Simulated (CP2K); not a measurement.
# SiS (SMILES [Si-]#[S+]) at HF/cc-pVTZ, part 2 of 2

CP2K 2026.2.

## Step 3: The distorted shape at the same level

job.inp reads:

```
&GLOBAL
 PROJECT job
 RUN_TYPE ENERGY
 PRINT_LEVEL MEDIUM
&END GLOBAL
&FORCE_EVAL
 METHOD QUICKSTEP
 &DFT
  BASIS_SET_FILE_NAME ./cc_pvtz.basis
  POTENTIAL_FILE_NAME POTENTIAL
  CHARGE 0
  MULTIPLICITY 1
  &QS
   METHOD GAPW
   EPS_DEFAULT 1.0E-10
  &END QS
  &MGRID
   CUTOFF 280
   REL_CUTOFF 50
   NGRIDS 4
  &END MGRID
  &POISSON
   PERIODIC NONE
   POISSON_SOLVER MULTIPOLE
  &END POISSON
  ! SCF settings
  &SCF
   SCF_GUESS ATOMIC
   EPS_SCF 1.0E-07
   MAX_SCF 80
   ADDED_MOS 10
   &DIAGONALIZATION
    ALGORITHM STANDARD
   &END DIAGONALIZATION
   &MIXING
    METHOD DIRECT_P_MIXING
    ALPHA 0.4
   &END MIXING
  &END SCF
  ! exchange and correlation
  &XC
   &XC_FUNCTIONAL NONE
   &END XC_FUNCTIONAL
   ! exact exchange
   &HF
    FRACTION 1
    &SCREENING
     EPS_SCHWARZ 1.0E-10
     SCREEN_ON_INITIAL_P F
    &END SCREENING
    &INTERACTION_POTENTIAL
     POTENTIAL_TYPE COULOMB
    &END INTERACTION_POTENTIAL
    &MEMORY
     MAX_MEMORY 1050
    &END MEMORY
   &END HF
  &END XC
  ! extra output
  &PRINT
   &MOMENTS
    PERIODIC F
    REFERENCE COM
    MAX_MOMENT 1
   &END MOMENTS
   &MO ON
    ENERGIES T
    OCCUPATION_NUMBERS T
    NDIGITS 6
    &EACH
     QS_SCF 0
    &END EACH
    ADD_LAST NUMERIC
   &END MO
   &LOWDIN ON
   &END LOWDIN
   &HIRSHFELD OFF
   &END HIRSHFELD
   &MO_MOLDEN ON
    NDIGITS 8
   &END MO_MOLDEN
  &END PRINT
 &END DFT
 &SUBSYS
  &CELL
   ABC [angstrom] 7 7 10.5
   PERIODIC NONE
  &END CELL
  &COORD
   Si     0.000000     0.000000    -1.543479
   S      0.000000     0.000000     1.929321
  &END COORD
  &TOPOLOGY
   &CENTER_COORDINATES
   &END CENTER_COORDINATES
  &END TOPOLOGY
  &KIND Si
   BASIS_SET cc-pVTZ
   POTENTIAL ALL
   LEBEDEV_GRID 194
   RADIAL_GRID 100
  &END KIND
  &KIND S
   BASIS_SET cc-pVTZ
   POTENTIAL ALL
   LEBEDEV_GRID 194
   RADIAL_GRID 100
  &END KIND
 &END SUBSYS
&END FORCE_EVAL
```

On the command line:

```console
$ OMP_NUM_THREADS=1 cp2k.psmp -i job.inp -o job.out
```

Log:

```text
CP2K| version string:                                       CP2K version 2026.2
 CP2K| Input file name                                                   job.inp

 GLOBAL| Basis set file name                                     ./cc_pvtz.basis
 GLOBAL| Potential file name                                           POTENTIAL
 GLOBAL| Coordinate file name                                      __STD_INPUT__
 GLOBAL| Method name                                                        CP2K
 GLOBAL| Project name                                                        job
 GLOBAL| Run type                                                         ENERGY
 GLOBAL| FFT library                                                       FFTW3
 GLOBAL| Diagonalization library                                       ScaLAPACK
 GLOBAL| Global print level                                               MEDIUM
 GLOBAL| Total number of message passing processes                             1
 GLOBAL| Number of threads for this process                                    1
 GLOBAL| CPU model name                                                  UNKNOWN

 CELL| Volume [angstrom^3]:                                           514.500000
 CELL| Vector a [angstrom]:       7.000     0.000     0.000   |a| =     7.000000
 CELL| Vector b [angstrom]:       0.000     7.000     0.000   |b| =     7.000000
 CELL| Vector c [angstrom]:       0.000     0.000    10.500   |c| =    10.500000
 CELL| Angle (b,c), alpha [degree]:                                    90.000000
 CELL| Angle (a,c), beta  [degree]:                                    90.000000
 CELL| Angle (a,b), gamma [degree]:                                    90.000000
 CELL| Numerically orthorhombic:                                             YES
 CELL| Periodicity                                                          NONE

 GENERATE|  Preliminary Number of Bonds generated:                             0
 GENERATE|  Achieved consistency in connectivity generation.

 PW_GRID| Information for grid number                                          1
 PW_GRID| Cutoff [a.u.]                                                     28.9
 PW_GRID| spherical cutoff:                                                   NO
 PW_GRID|   Bounds   1              0      49                Points:          50
 PW_GRID|   Bounds   2              0      49                Points:          50
 PW_GRID|   Bounds   3              0      49                Points:          50
 PW_GRID| Volume element (a.u.^3)  0.2778E-01     Volume (a.u.^3)      3472.0181
 PW_GRID| Grid span                                                    HALFSPACE

 DFT| Spin restricted Kohn-Sham (RKS) calculation                            RKS
 DFT| Multiplicity                                                             1
 DFT| Number of spin states                                                    1
 DFT| Charge                                                                   0
 DFT| Self-interaction correction (SIC)                                       NO
 DFT| Cutoffs: density                                              1.000000E-10
 DFT|          gradient                                             1.000000E-10
 DFT|          tau                                                  1.000000E-10
 DFT|          cutoff_smoothing_range                               0.000000E+00
 DFT| XC density smoothing                                                  NONE
 DFT| XC derivatives                                                          PW

 FUNCTIONAL| NO EXCHANGE-CORRELATION FUNCTIONAL USED.

 QS| Method:                                                                GAPW
 QS| Density plane wave grid type                        NON-SPHERICAL FULLSPACE
 QS| Number of grid levels:                                                    4
 QS| Density cutoff [a.u.]:                                                140.0
 QS| Multi grid cutoff [a.u.]: 1) grid level                               140.0
 QS|                           2) grid level                                46.7
 QS|                           3) grid level                                15.6
 QS|                           4) grid level                                 5.2
 QS| Grid level progression factor:                                          3.0
 QS| Relative density cutoff [a.u.]:                                        25.0
 QS| Interaction thresholds: eps_pgf_orb:                                1.0E-05
 QS|                         eps_filter_matrix:                          0.0E+00
 QS|                         eps_core_charge:                            1.0E-12
 QS|                         eps_rho_gspace:                             1.0E-10
 QS|                         eps_rho_rspace:                             1.0E-10
 QS|                         eps_gvg_rspace:                             1.0E-05
 QS|                         eps_ppl:                                    1.0E-02
 QS|                         eps_ppnl:                                   1.0E-07
 QS| GAPW|      One center basis from orbital basis primitives
 QS| GAPW|                   eps_fit:                                    1.0E-04
 QS| GAPW|                   eps_iso:                                    1.0E-12
 QS| GAPW|                   eps_svd:                                    1.0E-08
 QS| GAPW|                   eps_cpc:                                    1.0E-10
 QS| GAPW|   atom-r-grid: quadrature:                                     GC_LOG
 QS| GAPW|      atom-s-grid:  max l :                                          6
 QS| GAPW|      max_l_rho0 :                                                   2

 ATOMIC KIND INFORMATION
[... 151 lines left out ...]
  Step     Update method      Time    Convergence         Total energy    Change
[... 4 lines left out ...]
  Decoupling Energy:                                               0.0010873314
[... 3 lines left out ...]
  Decoupling Energy:                                               0.0010092695
[... 3 lines left out ...]
  Decoupling Energy:                                               0.0009137535
[... 3 lines left out ...]
  Decoupling Energy:                                               0.0007841356
[... 3 lines left out ...]
  Decoupling Energy:                                               0.0007112291
[... 3 lines left out ...]
  Decoupling Energy:                                               0.0006870523
[... 3 lines left out ...]
  Decoupling Energy:                                               0.0005434221
[... 3 lines left out ...]
  Decoupling Energy:                                               0.0006329547
[... 3 lines left out ...]
  Decoupling Energy:                                               0.0006454022
[... 3 lines left out ...]
  Decoupling Energy:                                               0.0006485174
[... 3 lines left out ...]
  Decoupling Energy:                                               0.0006723271
[... 3 lines left out ...]
  Decoupling Energy:                                               0.0006667895
[... 3 lines left out ...]
  Decoupling Energy:                                               0.0006461218
[... 3 lines left out ...]
  Decoupling Energy:                                               0.0006136224
[... 3 lines left out ...]
  Decoupling Energy:                                               0.0005734469
[... 3 lines left out ...]
  Decoupling Energy:                                               0.0005313557
[... 3 lines left out ...]
  Decoupling Energy:                                               0.0004923573
[... 3 lines left out ...]
  Decoupling Energy:                                               0.0003497243
[... 3 lines left out ...]
  Decoupling Energy:                                               0.0003665192
[... 3 lines left out ...]
  Decoupling Energy:                                               0.0003622625
[... 3 lines left out ...]
  Decoupling Energy:                                               0.0003599176
[... 3 lines left out ...]
  Decoupling Energy:                                               0.0003599170
[... 2 lines left out ...]
  *** SCF run converged in    44 steps ***

  Electronic density on regular grids:        -15.1755913957       14.8244086043
  Core density on regular grids:               30.0000000000        0.0000000000
  Hard and soft densities (Lebedev):          -29.9445591960      -15.1201506987
  Total Rho_soft + Rho1_hard - Rho1_soft      -29.9999998930
  Total charge density (r-space):               0.0000001070
  Total Rho_soft + Rho0_soft (g-space):        -0.0000000229

  Overlap energy of the core charge distribution:               0.00000000000000
  Self energy of the core charge distribution:               -297.60389937356763
  Core Hamiltonian energy:                                   -390.78764689020886
  Hartree energy:                                              45.40605740222204
  Exchange-correlation energy:                                  0.00000000000000
  Hartree-Fock Exchange energy:                               -45.19794335822553

  GAPW| Exc from hard and soft atomic rho1:                     0.00000000000000
  GAPW| local Eh = 1 center integrals:                          1.92996948161298

  Total energy:                                              -686.25346273816706

 MO| EIGENVALUES AND OCCUPATION NUMBERS
 MO|
 MO|  Index      Eigenvalue [a.u.]        Eigenvalue [eV]             Occupation
 MO|      1             -91.940919           -2501.839636               2.000000
 MO|      2             -68.896888           -1874.779665               2.000000
 MO|      3              -8.937903            -243.212697               2.000000
[... 21 lines of this table left out ...]
 MO|     25               0.354772               9.653830               0.000000
 MO| Sum:                                                              30.000000
 MO| E(Fermi):           -0.285684 a.u.         -7.773862 eV
 MO| Band gap:            0.252463 a.u.          6.869866 eV

 !-----------------------------------------------------------------------------!
                     Mulliken Population Analysis

 #  Atom  Element  Kind  Atomic population                           Net charge
       1     Si       1         13.751606                              0.248394
       2     S        2         16.248394                             -0.248394
 # Total charge                             30.000000                  0.000000

 !-----------------------------------------------------------------------------!

 LOWDIN POPULATION ANALYSIS

 #  Atom  Element  Kind  Atomic population                           Net charge
       1     Si       1         13.715825                              0.284175
       2     S        2         16.284175                             -0.284175
 # Total charge                             30.000000                  0.000000

 ELECTRIC/MAGNETIC MOMENTS
  Reference Point [Bohr]              6.61404147      6.61404147     10.13815125
  Charges
    Electronic=    -30.00000000    Core=    30.00000000    Total=     0.00000000
  Dipoles are based on the traditional operator.
  Dipole moment [Debye]
    X=  0.2578953E-09 Y=  0.2579141E-09 Z= -0.4487066E+01  Total=      4.4870663

 ENERGY| Total FORCE_EVAL ( QS ) energy [hartree]           -686.253462738167059

 MEMORY| Estimated peak process memory [MiB]                                 377

 -------------------------------------------------------------------------------
 ----                             MULTIGRID INFO                            ----
 -------------------------------------------------------------------------------
 count for grid        1:         197848          cutoff [a.u.]          140.00
 count for grid        2:          11056          cutoff [a.u.]           46.67
 count for grid        3:           6988          cutoff [a.u.]           15.56
 count for grid        4:            718          cutoff [a.u.]            5.19
 total gridlevel count  :         216610

 -------------------------------------------------------------------------------
 -                                                                             -
 -                                T I M I N G                                  -
 -                                                                             -
 -------------------------------------------------------------------------------
 SUBROUTINE                       CALLS  ASD         SELF TIME        TOTAL TIME
                                MAXIMUM       AVERAGE  MAXIMUM  AVERAGE  MAXIMUM
 CP2K                                 1  1.0    0.010    0.010   26.324   26.324
 qs_energies                          1  2.0    0.000    0.000   26.039   26.039
 scf_env_do_scf                       1  3.0    0.000    0.000   25.938   25.938
 scf_env_do_scf_inner_loop           44  4.0    0.004    0.004   25.937   25.937
 qs_ks_update_qs_env                 44  5.0    0.000    0.000   23.652   23.652
 rebuild_ks_matrix                   44  6.0    0.000    0.000   23.649   23.649
 qs_ks_build_kohn_sham_matrix        44  7.0    0.006    0.006   23.649   23.649
 hfx_ks_matrix                       44  8.0    0.001    0.001   18.699   18.699
 integrate_four_center               44  9.0    0.008    0.008   18.696   18.696
 integrate_four_center_main          44 10.0    0.005    0.005   16.112   16.112
 integrate_four_center_bin           44 11.0   16.107   16.107   16.107   16.107
 fft_wrap_pw1pw2                    489  9.3    0.006    0.006    3.985    3.985
 fft_wrap_pw1pw2_140                222 10.2    0.033    0.033    3.708    3.708
 fft3d_s                            490 11.3    2.335    2.335    2.347    2.347
 qs_rho_update_rho_low               45  5.0    0.001    0.001    2.272    2.272
 -------------------------------------------------------------------------------

 -------------------------------------------------------------------------------
```

It took 27 s on 1 thread of Arm Neoverse V1, shared host; peak memory 0.37 GiB.

## Step 4: Outcome

The summary covers parts 1 to 2.

At HF/cc-pVTZ:

```
                                                          quantity          value
                                         first shape: total energy  -686.50605 Eh
                                        first shape: dipole moment         2.25 D
                                          first shape: HOMO energy      -10.40 eV
                                          first shape: LUMO energy        0.90 eV
                                        first shape: HOMO–LUMO gap       11.30 eV
                                     distorted shape: total energy  -686.25346 Eh
                                    distorted shape: dipole moment         4.49 D
                                      distorted shape: HOMO energy       -7.77 eV
                                      distorted shape: LUMO energy       -0.90 eV
                                    distorted shape: HOMO–LUMO gap        6.87 eV
energy change with the Si1–S2 bond stretched from 1.929 to 3.473 Å       6.873 eV
```

One bond (distorted shape) is far stretched, which a spin-restricted single reference describes badly; a broken-symmetry solution may lie lower. With the Si1–S2 bond stretched from 1.929 to 3.473 Å the energy rises by 6.87 eV (159 kcal/mol). The first shape isn't relaxed at this level, so the change isn't measured from a minimum. A restricted reference can't describe the breaking bond well at this length. Experiment gives 1.73 D for the dipole moment (NIST CCCBDB), so the computed value is 0.52 D (30 %) too high.
